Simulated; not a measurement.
# AlH₂F (triplet): PBE, r2SCAN, PBE0, B3LYP, r2SCAN0 over vertical spin and charge gaps and displaced geometries, cc-pVDZ, part 2 of 3

Gaussian basis; cc-pVDZ, all electrons in the functionals. The steps go on from the part before.

### 16 PBE0, charge 0, triplet

File in.yaml:

```yaml
crystal:
  periodic: [false, false, false]
  atoms:
    - {symbol: Al, position_ang: [0.000000, 0.000000, 0.674065]}
    - {symbol: F, position_ang: [0.000000, 0.000000, -0.994493]}
    - {symbol: H, position_ang: [0.000000, -1.900804, 0.350451]}
    - {symbol: H, position_ang: [0.000000, 1.900804, 0.350450]}
basis:
  gaussian: {orbitals: cc-pVDZ}
magnetization: {spin_polarized: true, initial_magnetization: 2}
hamiltonian: {xc: {name: PBE0}}
output: {forces: true, orbitals: {seedname: orbitals}}
```

The run is started by

```sh
> dft run in.yaml --threads 1 --pin off --events-out ev --progress --plain --max-ram 2393MiB
```

Log:

```text
Functional definition: PBE0
  name "PBE0"
  cite "Adamo & Barone, J. Chem. Phys. 110, 6158 (1999) doi:10.1063/1.478522"
  cite "Perdew, Burke & Ernzerhof, Phys. Rev. Lett. 77, 3865 (1996) doi:10.1103/PhysRevLett.77.3865"
  parent pbe
  parameter a = 0.25
  parameter kappa = 0.804
  parameter beta = 0.06672455060314922
  exchange = (1 - a)*pbe_x(kappa = kappa, mu = beta*pi^2/3) + a*exact_x
  correlation = pbe_c(beta = beta)
396 factors; integrals over basis functions are off by at most 1.3e-3 eV
mean field evaluation 1: about -9335.2099 eV, gradient 2.2e1 eV
mean field evaluation 2: about -9327.1551 eV, gradient 5.3e1 eV
mean field evaluation 4: about -9337.0826 eV, gradient 4.3e-1 eV
mean field evaluation 8: about -9337.1362 eV, gradient 1.4e-1 eV
mean field evaluation 16: about -9337.1364 eV, gradient 1.1e-4 eV
mean field -9337.13643272 eV, -343.1334349641 hartree, gradient 4.2e-5 eV, S^2 2.013619; 1 other end points of the search recorded, 0 dependent functions left out
the calculation of the forces begins
reference -9337.13646117 eV, -343.1334360097 hartree; 13, 11 occupied and 29, 31 virtual orbitals, 396 factors
Total energy: -9337.13646117 eV, -343.1334360097 hartree
Atom 0 at     0.000000     0.000000     0.674065 Å, force    -0.000000     0.000000     1.246566 eV/Å
Atom 1 at     0.000000     0.000000    -0.994493 Å, force     0.000000    -0.000000    -1.219459 eV/Å
Atom 2 at     0.000000    -1.900804     0.350451 Å, force     0.000000    -0.095998    -0.013554 eV/Å
Atom 3 at     0.000000     1.900804     0.350450 Å, force     0.000000     0.095998    -0.013554 eV/Å
Dipole moment:    -0.000000     0.000000     0.279409 e Å
```

Run time: 1.5 s. Hardware: 1 thread of Arm Neoverse V2, shared host.

From the report: ⟨S²⟩ of the determinant 2.014 (pure triplet: 2.00).

### 17 PBE0, charge 0, singlet

Edit in.yaml of step 16 so:

```diff
@@ -9,3 +9,3 @@
   gaussian: {orbitals: cc-pVDZ}
-magnetization: {spin_polarized: true, initial_magnetization: 2}
+magnetization: {spin_polarized: true, initial_magnetization: 0}
 hamiltonian: {xc: {name: PBE0}}
```

The command is unchanged.

Log, shortened:

```text
Functional definition: PBE0
  name "PBE0"
  cite "Adamo & Barone, J. Chem. Phys. 110, 6158 (1999) doi:10.1063/1.478522"
  cite "Perdew, Burke & Ernzerhof, Phys. Rev. Lett. 77, 3865 (1996) doi:10.1103/PhysRevLett.77.3865"
  parent pbe
[...]
396 factors; integrals over basis functions are off by at most 1.3e-3 eV
[...]
Total energy: -9339.01779864 eV, -343.2025738865 hartree
Atom 0 at     0.000000     0.000000     0.674065 Å, force    -0.000000     0.000000    -1.783993 eV/Å
Atom 1 at     0.000000     0.000000    -0.994493 Å, force     0.000000    -0.000000    -1.660924 eV/Å
Atom 2 at     0.000000    -1.900804     0.350451 Å, force    -0.000000     1.779972     1.722458 eV/Å
Atom 3 at     0.000000     1.900804     0.350450 Å, force     0.000000    -1.779972     1.722458 eV/Å
Dipole moment:    -0.000000     0.000000     0.727382 e Å
```

Run time: 1.9 s. Hardware: 1 thread of Arm Neoverse V2, shared host.

From the report: ⟨S²⟩ of the determinant 0.000 (pure singlet: 0.00).

From charge 0, triplet: -43.4 kcal/mol.

### 18 PBE0, charge 0, quintet

Edit in.yaml of step 17 so:

```diff
@@ -9,3 +9,3 @@
   gaussian: {orbitals: cc-pVDZ}
-magnetization: {spin_polarized: true, initial_magnetization: 0}
+magnetization: {spin_polarized: true, initial_magnetization: 4}
 hamiltonian: {xc: {name: PBE0}}
```

Same command.

Log:

```text
Functional definition: PBE0
  name "PBE0"
  cite "Adamo & Barone, J. Chem. Phys. 110, 6158 (1999) doi:10.1063/1.478522"
  cite "Perdew, Burke & Ernzerhof, Phys. Rev. Lett. 77, 3865 (1996) doi:10.1103/PhysRevLett.77.3865"
  parent pbe
  parameter a = 0.25
  parameter kappa = 0.804
  parameter beta = 0.06672455060314922
  exchange = (1 - a)*pbe_x(kappa = kappa, mu = beta*pi^2/3) + a*exact_x
  correlation = pbe_c(beta = beta)
396 factors; integrals over basis functions are off by at most 1.3e-3 eV
mean field evaluation 1: about -9331.8754 eV, gradient 1.5e1 eV
mean field evaluation 2: about -9330.8894 eV, gradient 2.4e1 eV
mean field evaluation 4: about -9332.9187 eV, gradient 3.4e-1 eV
mean field evaluation 8: about -9332.9941 eV, gradient 3.4e-2 eV
mean field evaluation 16: about -9332.9941 eV, gradient 1.9e-5 eV
mean field -9332.99411201 eV, -342.9812074857 hartree, gradient 1.9e-5 eV, S^2 6.002871; 0 other end points of the search recorded, 0 dependent functions left out
the calculation of the forces begins
reference -9332.99414391 eV, -342.9812086581 hartree; 14, 10 occupied and 28, 32 virtual orbitals, 396 factors
Total energy: -9332.99414391 eV, -342.9812086581 hartree
Atom 0 at     0.000000     0.000000     0.674065 Å, force    -0.000000     0.000000     2.525428 eV/Å
Atom 1 at     0.000000     0.000000    -0.994493 Å, force    -0.000000    -0.000000    -1.582655 eV/Å
Atom 2 at     0.000000    -1.900804     0.350451 Å, force     0.000000    -1.046819    -0.471386 eV/Å
Atom 3 at     0.000000     1.900804     0.350450 Å, force     0.000000     1.046819    -0.471386 eV/Å
Dipole moment:    -0.000000    -0.000000     0.226689 e Å
```

Run time: 1.2 s. Hardware: 1 thread of Arm Neoverse V2, shared host.

From the report: ⟨S²⟩ of the determinant 6.003 (pure quintet: 6.00).

From charge 0, triplet: +95.5 kcal/mol.

Orbitals, density, ELF and potential are computed afterwards from the orbital file.

Frontier orbitals at PBE0/cc-pVDZ (alpha spin), with the share of their density that lies nearest to each atom:

```csv
orbital,energy (eV),lies on
HOMO,-4.03,"Al1 71 %; H3, H4 about 10 % each; F2 9 %"
LUMO,0.69,"Al1 48 %; F2 28 %; H3, H4 about 12 % each"
```

ELF in a plane through or near 4 of the atoms.

Values, 10 rows by 14 columns:
```
0.00 0.00 0.00 0.00 0.00 0.00 0.01 0.01 0.00 0.00 0.00 0.00 0.00 0.00
0.00 0.00 0.00 0.00 0.00 0.03 0.11 0.14 0.06 0.01 0.00 0.00 0.00 0.00
0.00 0.00 0.00 0.00 0.00 0.12 0.51 0.58 0.28 0.03 0.00 0.00 0.00 0.00
0.00 0.00 0.10 0.62 0.31 0.14 0.11 0.07 0.23 0.10 0.54 0.34 0.01 0.00
0.00 0.02 0.84 1.00 1.00 0.42 0.63 0.65 0.09 0.86 1.00 0.98 0.31 0.00
0.00 0.02 0.84 1.00 1.00 0.30 0.16 0.12 0.19 0.78 1.00 0.98 0.31 0.00
0.00 0.00 0.08 0.59 0.12 0.25 0.80 0.46 0.62 0.04 0.43 0.31 0.01 0.00
0.00 0.00 0.00 0.00 0.00 0.19 0.71 0.78 0.44 0.03 0.00 0.00 0.00 0.00
0.00 0.00 0.00 0.00 0.00 0.01 0.11 0.15 0.04 0.00 0.00 0.00 0.00 0.00
0.00 0.00 0.00 0.00 0.00 0.00 0.00 0.00 0.00 0.00 0.00 0.00 0.00 0.00
```
The map spans 9.0 Å across and 7.4 Å up, centred on the molecule. Atoms in the plane (x, y in Å): Al1 (0.0, 0.6), F2 (0.0, -1.1), H3 (-1.9, 0.3), H4 (1.9, 0.3).

On the surface of density 0.002 e/bohr³ the electrostatic potential runs from -1.09 V near F2 to 1.88 V near H4.

The spin density lies nearest to Al1 40 %; H3, H4 about 26 % each; F2 8 %.

### 19 PBE0, charge 1, doublet

Edit in.yaml of step 18 so:

```diff
@@ -9,4 +9,5 @@
   gaussian: {orbitals: cc-pVDZ}
-magnetization: {spin_polarized: true, initial_magnetization: 4}
+total_charge: 1
+magnetization: {spin_polarized: true, initial_magnetization: 1}
 hamiltonian: {xc: {name: PBE0}}
-output: {forces: true, orbitals: {seedname: orbitals}}
+output: {orbitals: {seedname: orbitals}}
```

Launched as before.

Log, shortened:

```text
Functional definition: PBE0
  name "PBE0"
  cite "Adamo & Barone, J. Chem. Phys. 110, 6158 (1999) doi:10.1063/1.478522"
  cite "Perdew, Burke & Ernzerhof, Phys. Rev. Lett. 77, 3865 (1996) doi:10.1103/PhysRevLett.77.3865"
  parent pbe
[...]
393 factors; integrals over basis functions are off by at most 1.3e-3 eV
[...]
mean field -9329.23053165 eV, -342.8428984586 hartree, gradient 8.5e-5 eV, S^2 0.905098; 0 other end points of the search recorded, 0 dependent functions left out
reference -9329.23055778 eV, -342.8428994190 hartree; 12, 11 occupied and 30, 31 virtual orbitals, 393 factors
Total energy: -9329.23055778 eV, -342.8428994190 hartree
```

Wall time 1.1 s (1 thread of Arm Neoverse V2, shared host).

From the report: ⟨S²⟩ of the determinant 0.905 (pure doublet: 0.75).

From charge 0, triplet: +182.3 kcal/mol.

### 20 PBE0, charge 1, quartet

Edit in.yaml of step 19 so:

```diff
@@ -10,3 +10,3 @@
 total_charge: 1
-magnetization: {spin_polarized: true, initial_magnetization: 1}
+magnetization: {spin_polarized: true, initial_magnetization: 3}
 hamiltonian: {xc: {name: PBE0}}
```

Same command.

Log, shortened:

```text
Functional definition: PBE0
  name "PBE0"
  cite "Adamo & Barone, J. Chem. Phys. 110, 6158 (1999) doi:10.1063/1.478522"
  cite "Perdew, Burke & Ernzerhof, Phys. Rev. Lett. 77, 3865 (1996) doi:10.1103/PhysRevLett.77.3865"
  parent pbe
[...]
394 factors; integrals over basis functions are off by at most 1.3e-3 eV
[...]
mean field -9326.72681315 eV, -342.7508885008 hartree, gradient 6.7e-5 eV, S^2 3.754107; 0 other end points of the search recorded, 0 dependent functions left out
reference -9326.72684118 eV, -342.7508895308 hartree; 13, 10 occupied and 29, 32 virtual orbitals, 394 factors
Total energy: -9326.72684118 eV, -342.7508895308 hartree
```

It took 1.1 s on 1 thread of Arm Neoverse V2, shared host.

From the report: ⟨S²⟩ of the determinant 3.754 (pure quartet: 3.75).

From charge 0, triplet: +240.1 kcal/mol.

### 21 PBE0, displaced geometry v1

File in.yaml:

```yaml
crystal:
  periodic: [false, false, false]
  atoms:
    - {symbol: Al, position_ang: [0.000509, 0.005896, 0.680112]}
    - {symbol: F, position_ang: [-0.000325, -0.010247, -0.999599]}
    - {symbol: H, position_ang: [0.047639, -1.851741, 0.302731]}
    - {symbol: H, position_ang: [-0.055137, 1.887053, 0.332534]}
basis:
  gaussian: {orbitals: cc-pVDZ}
magnetization: {spin_polarized: true, initial_magnetization: 2}
hamiltonian: {xc: {name: PBE0}}
output: {forces: true, orbitals: {seedname: orbitals}}
```

Same command.

Log:

```text
Functional definition: PBE0
  name "PBE0"
  cite "Adamo & Barone, J. Chem. Phys. 110, 6158 (1999) doi:10.1063/1.478522"
  cite "Perdew, Burke & Ernzerhof, Phys. Rev. Lett. 77, 3865 (1996) doi:10.1103/PhysRevLett.77.3865"
  parent pbe
  parameter a = 0.25
  parameter kappa = 0.804
  parameter beta = 0.06672455060314922
  exchange = (1 - a)*pbe_x(kappa = kappa, mu = beta*pi^2/3) + a*exact_x
  correlation = pbe_c(beta = beta)
395 factors; integrals over basis functions are off by at most 1.3e-3 eV
mean field evaluation 1: about -9335.2497 eV, gradient 2.2e1 eV
mean field evaluation 2: about -9327.3083 eV, gradient 5.3e1 eV
mean field evaluation 4: about -9337.0874 eV, gradient 4.2e-1 eV
mean field evaluation 8: about -9337.1413 eV, gradient 1.5e-1 eV
mean field evaluation 16: about -9337.1415 eV, gradient 8.5e-4 eV
mean field -9337.14148271 eV, -343.1336205477 hartree, gradient 3.9e-5 eV, S^2 2.013862; 2 other end points of the search recorded, 0 dependent functions left out
the calculation of the forces begins
reference -9337.14151103 eV, -343.1336215886 hartree; 13, 11 occupied and 29, 31 virtual orbitals, 395 factors
Total energy: -9337.14151103 eV, -343.1336215886 hartree
Atom 0 at     0.000509     0.005896     0.680112 Å, force     0.000773     0.158262     0.983766 eV/Å
Atom 1 at    -0.000325    -0.010247    -0.999599 Å, force     0.000446    -0.000983    -0.963579 eV/Å
Atom 2 at     0.047639    -1.851741     0.302731 Å, force     0.003080    -0.219578    -0.022810 eV/Å
Atom 3 at    -0.055137     1.887053     0.332534 Å, force    -0.004299     0.062300     0.002622 eV/Å
Dipole moment:    -0.000134    -0.012802     0.280424 e Å
```

Wall time 1.6 s (1 thread of Arm Neoverse V2, shared host).

From the report: ⟨S²⟩ of the determinant 2.014 (pure triplet: 2.00).

From charge 0, triplet: -0.1 kcal/mol.

### 22 PBE0, displaced geometry v2

File in.yaml:

```yaml
crystal:
  periodic: [false, false, false]
  atoms:
    - {symbol: Al, position_ang: [0.067224, -0.001144, 0.668950]}
    - {symbol: F, position_ang: [-0.097650, 0.007230, -0.988014]}
    - {symbol: H, position_ang: [-0.021029, -1.925998, 0.348748]}
    - {symbol: H, position_ang: [0.062079, 1.820341, 0.366964]}
basis:
  gaussian: {orbitals: cc-pVDZ}
magnetization: {spin_polarized: true, initial_magnetization: 2}
hamiltonian: {xc: {name: PBE0}}
output: {forces: true, orbitals: {seedname: orbitals}}
```

Same command.

Log:

```text
Functional definition: PBE0
  name "PBE0"
  cite "Adamo & Barone, J. Chem. Phys. 110, 6158 (1999) doi:10.1063/1.478522"
  cite "Perdew, Burke & Ernzerhof, Phys. Rev. Lett. 77, 3865 (1996) doi:10.1103/PhysRevLett.77.3865"
  parent pbe
  parameter a = 0.25
  parameter kappa = 0.804
  parameter beta = 0.06672455060314922
  exchange = (1 - a)*pbe_x(kappa = kappa, mu = beta*pi^2/3) + a*exact_x
  correlation = pbe_c(beta = beta)
395 factors; integrals over basis functions are off by at most 1.3e-3 eV
mean field evaluation 1: about -9335.2057 eV, gradient 2.2e1 eV
mean field evaluation 2: about -9327.2766 eV, gradient 5.3e1 eV
mean field evaluation 4: about -9337.0684 eV, gradient 9.3e-1 eV
mean field evaluation 8: about -9337.1299 eV, gradient 2.0e-1 eV
mean field evaluation 16: about -9337.1304 eV, gradient 1.2e-3 eV
mean field -9337.13043584 eV, -343.1332145830 hartree, gradient 4.2e-5 eV, S^2 2.013202; 2 other end points of the search recorded, 0 dependent functions left out
the calculation of the forces begins
reference -9337.13046435 eV, -343.1332156306 hartree; 13, 11 occupied and 29, 31 virtual orbitals, 395 factors
Total energy: -9337.13046435 eV, -343.1332156306 hartree
Atom 0 at     0.067224    -0.001144     0.668950 Å, force     0.171800     0.531036     1.404234 eV/Å
Atom 1 at    -0.097650     0.007230    -0.988014 Å, force    -0.137457    -0.335370    -1.348131 eV/Å
Atom 2 at    -0.021029    -1.925998     0.348748 Å, force    -0.038633    -0.297528    -0.195841 eV/Å
Atom 3 at     0.062079     1.820341     0.366964 Å, force     0.004290     0.101862     0.139737 eV/Å
Dipole moment:     0.021926    -0.088847     0.271252 e Å
```

Run time: 1.5 s. Hardware: 1 thread of Arm Neoverse V2, shared host.

From the report: ⟨S²⟩ of the determinant 2.013 (pure triplet: 2.00).

From charge 0, triplet: +0.1 kcal/mol.

### 23 B3LYP, charge 0, triplet

File in.yaml:

```yaml
crystal:
  periodic: [false, false, false]
  atoms:
    - {symbol: Al, position_ang: [0.000000, 0.000000, 0.674065]}
    - {symbol: F, position_ang: [0.000000, 0.000000, -0.994493]}
    - {symbol: H, position_ang: [0.000000, -1.900804, 0.350451]}
    - {symbol: H, position_ang: [0.000000, 1.900804, 0.350450]}
basis:
  gaussian: {orbitals: cc-pVDZ}
magnetization: {spin_polarized: true, initial_magnetization: 2}
hamiltonian: {xc: {name: B3LYP}}
```

The command is unchanged.

Log, shortened:

```text
Functional definition: B3LYP
  name "B3LYP"
  cite "Stephens, Devlin, Chabalowski & Frisch, J. Phys. Chem. 98, 11623 (1994) doi:10.1021/j100096a001"
  cite "Becke, Phys. Rev. A 38, 3098 (1988) doi:10.1103/PhysRevA.38.3098"
  cite "Lee, Yang & Parr, Phys. Rev. B 37, 785 (1988) doi:10.1103/PhysRevB.37.785"
  cite "Vosko, Wilk & Nusair, Can. J. Phys. 58, 1200 (1980) doi:10.1139/p80-159"
[...]
396 factors; integrals over basis functions are off by at most 1.3e-3 eV
[...]
mean field -9343.63381140 eV, -343.3722092264 hartree, gradient 1.4e-5 eV, S^2 2.010805; 0 other end points of the search recorded, 0 dependent functions left out
reference -9343.63402784 eV, -343.3722171804 hartree; 13, 11 occupied and 29, 31 virtual orbitals, 396 factors
Total energy: -9343.63402784 eV, -343.3722171804 hartree
```

Wall time 1.1 s (1 thread of Arm Neoverse V2, shared host).

From the report: ⟨S²⟩ of the determinant 2.011 (pure triplet: 2.00).

### 24 B3LYP, charge 0, singlet

Edit in.yaml of step 23 so:

```diff
@@ -9,3 +9,3 @@
   gaussian: {orbitals: cc-pVDZ}
-magnetization: {spin_polarized: true, initial_magnetization: 2}
+magnetization: {spin_polarized: true, initial_magnetization: 0}
 hamiltonian: {xc: {name: B3LYP}}
```

The command is unchanged.

Log, shortened:

```text
Functional definition: B3LYP
  name "B3LYP"
  cite "Stephens, Devlin, Chabalowski & Frisch, J. Phys. Chem. 98, 11623 (1994) doi:10.1021/j100096a001"
  cite "Becke, Phys. Rev. A 38, 3098 (1988) doi:10.1103/PhysRevA.38.3098"
  cite "Lee, Yang & Parr, Phys. Rev. B 37, 785 (1988) doi:10.1103/PhysRevB.37.785"
  cite "Vosko, Wilk & Nusair, Can. J. Phys. 58, 1200 (1980) doi:10.1139/p80-159"
[...]
396 factors; integrals over basis functions are off by at most 1.3e-3 eV
[...]
mean field -9345.52297452 eV, -343.4416346907 hartree, gradient 9.8e-6 eV, S^2 0.000000; 1 other end points of the search recorded, 0 dependent functions left out
reference -9345.52318874 eV, -343.4416425632 hartree; 12, 12 occupied and 30, 30 virtual orbitals, 396 factors
Total energy: -9345.52318874 eV, -343.4416425632 hartree
```

Wall time 1.4 s (1 thread of Arm Neoverse V2, shared host).

From the report: ⟨S²⟩ of the determinant 0.000 (pure singlet: 0.00).

From charge 0, triplet: -43.6 kcal/mol.

### 25 B3LYP, charge 0, quintet

Edit in.yaml of step 24 so:

```diff
@@ -9,3 +9,3 @@
   gaussian: {orbitals: cc-pVDZ}
-magnetization: {spin_polarized: true, initial_magnetization: 0}
+magnetization: {spin_polarized: true, initial_magnetization: 4}
 hamiltonian: {xc: {name: B3LYP}}
```

Same command.

Log, shortened:

```text
Functional definition: B3LYP
  name "B3LYP"
  cite "Stephens, Devlin, Chabalowski & Frisch, J. Phys. Chem. 98, 11623 (1994) doi:10.1021/j100096a001"
  cite "Becke, Phys. Rev. A 38, 3098 (1988) doi:10.1103/PhysRevA.38.3098"
  cite "Lee, Yang & Parr, Phys. Rev. B 37, 785 (1988) doi:10.1103/PhysRevB.37.785"
  cite "Vosko, Wilk & Nusair, Can. J. Phys. 58, 1200 (1980) doi:10.1139/p80-159"
[...]
396 factors; integrals over basis functions are off by at most 1.3e-3 eV
[...]
mean field -9339.06722969 eV, -343.2043904440 hartree, gradient 8.5e-5 eV, S^2 6.003471; 0 other end points of the search recorded, 0 dependent functions left out
reference -9339.06745180 eV, -343.2043986064 hartree; 14, 10 occupied and 28, 32 virtual orbitals, 396 factors
Total energy: -9339.06745180 eV, -343.2043986064 hartree
```

Run time: 1.1 s. Hardware: 1 thread of Arm Neoverse V2, shared host.

From the report: ⟨S²⟩ of the determinant 6.003 (pure quintet: 6.00).

From charge 0, triplet: +105.3 kcal/mol.

### 26 B3LYP, charge 1, doublet

Edit in.yaml of step 25 so:

```diff
@@ -9,3 +9,4 @@
   gaussian: {orbitals: cc-pVDZ}
-magnetization: {spin_polarized: true, initial_magnetization: 4}
+total_charge: 1
+magnetization: {spin_polarized: true, initial_magnetization: 1}
 hamiltonian: {xc: {name: B3LYP}}
```

Launched as before.

Log, shortened:

```text
Functional definition: B3LYP
  name "B3LYP"
  cite "Stephens, Devlin, Chabalowski & Frisch, J. Phys. Chem. 98, 11623 (1994) doi:10.1021/j100096a001"
  cite "Becke, Phys. Rev. A 38, 3098 (1988) doi:10.1103/PhysRevA.38.3098"
  cite "Lee, Yang & Parr, Phys. Rev. B 37, 785 (1988) doi:10.1103/PhysRevB.37.785"
  cite "Vosko, Wilk & Nusair, Can. J. Phys. 58, 1200 (1980) doi:10.1139/p80-159"
[...]
393 factors; integrals over basis functions are off by at most 1.3e-3 eV
[...]
mean field -9335.69621549 eV, -343.0805079570 hartree, gradient 6.5e-5 eV, S^2 0.863766; 0 other end points of the search recorded, 0 dependent functions left out
reference -9335.69641806 eV, -343.0805154013 hartree; 12, 11 occupied and 30, 31 virtual orbitals, 393 factors
Total energy: -9335.69641806 eV, -343.0805154013 hartree
```

Run time: 1.1 s. Hardware: 1 thread of Arm Neoverse V2, shared host.

From the report: ⟨S²⟩ of the determinant 0.864 (pure doublet: 0.75).

From charge 0, triplet: +183.0 kcal/mol.

### 27 B3LYP, charge 1, quartet

Edit in.yaml of step 26 so:

```diff
@@ -10,3 +10,3 @@
 total_charge: 1
-magnetization: {spin_polarized: true, initial_magnetization: 1}
+magnetization: {spin_polarized: true, initial_magnetization: 3}
 hamiltonian: {xc: {name: B3LYP}}
```

Launched as before.

Log, shortened:

```text
Functional definition: B3LYP
  name "B3LYP"
  cite "Stephens, Devlin, Chabalowski & Frisch, J. Phys. Chem. 98, 11623 (1994) doi:10.1021/j100096a001"
  cite "Becke, Phys. Rev. A 38, 3098 (1988) doi:10.1103/PhysRevA.38.3098"
  cite "Lee, Yang & Parr, Phys. Rev. B 37, 785 (1988) doi:10.1103/PhysRevB.37.785"
  cite "Vosko, Wilk & Nusair, Can. J. Phys. 58, 1200 (1980) doi:10.1139/p80-159"
[...]
394 factors; integrals over basis functions are off by at most 1.3e-3 eV
[...]
mean field -9332.94217384 eV, -342.9792987931 hartree, gradient 8.7e-5 eV, S^2 3.754319; 0 other end points of the search recorded, 0 dependent functions left out
reference -9332.94237542 eV, -342.9793062010 hartree; 13, 10 occupied and 29, 32 virtual orbitals, 394 factors
Total energy: -9332.94237542 eV, -342.9793062010 hartree
```

Wall time 1.1 s (1 thread of Arm Neoverse V2, shared host).

From the report: ⟨S²⟩ of the determinant 3.754 (pure quartet: 3.75).

From charge 0, triplet: +246.6 kcal/mol.

### 28 B3LYP, displaced geometry v1

File in.yaml:

```yaml
crystal:
  periodic: [false, false, false]
  atoms:
    - {symbol: Al, position_ang: [0.000509, 0.005896, 0.680112]}
    - {symbol: F, position_ang: [-0.000325, -0.010247, -0.999599]}
    - {symbol: H, position_ang: [0.047639, -1.851741, 0.302731]}
    - {symbol: H, position_ang: [-0.055137, 1.887053, 0.332534]}
basis:
  gaussian: {orbitals: cc-pVDZ}
magnetization: {spin_polarized: true, initial_magnetization: 2}
hamiltonian: {xc: {name: B3LYP}}
```

The command is unchanged.

Log, shortened:

```text
Functional definition: B3LYP
  name "B3LYP"
  cite "Stephens, Devlin, Chabalowski & Frisch, J. Phys. Chem. 98, 11623 (1994) doi:10.1021/j100096a001"
  cite "Becke, Phys. Rev. A 38, 3098 (1988) doi:10.1103/PhysRevA.38.3098"
  cite "Lee, Yang & Parr, Phys. Rev. B 37, 785 (1988) doi:10.1103/PhysRevB.37.785"
  cite "Vosko, Wilk & Nusair, Can. J. Phys. 58, 1200 (1980) doi:10.1139/p80-159"
[...]
395 factors; integrals over basis functions are off by at most 1.3e-3 eV
[...]
mean field -9343.63770413 eV, -343.3723522815 hartree, gradient 2.0e-5 eV, S^2 2.011010; 0 other end points of the search recorded, 0 dependent functions left out
reference -9343.63791928 eV, -343.3723601883 hartree; 13, 11 occupied and 29, 31 virtual orbitals, 395 factors
Total energy: -9343.63791928 eV, -343.3723601883 hartree
```

Wall time 1.2 s (1 thread of Arm Neoverse V2, shared host).

From the report: ⟨S²⟩ of the determinant 2.011 (pure triplet: 2.00).

From charge 0, triplet: -0.1 kcal/mol.

[end of part 2 of 3]
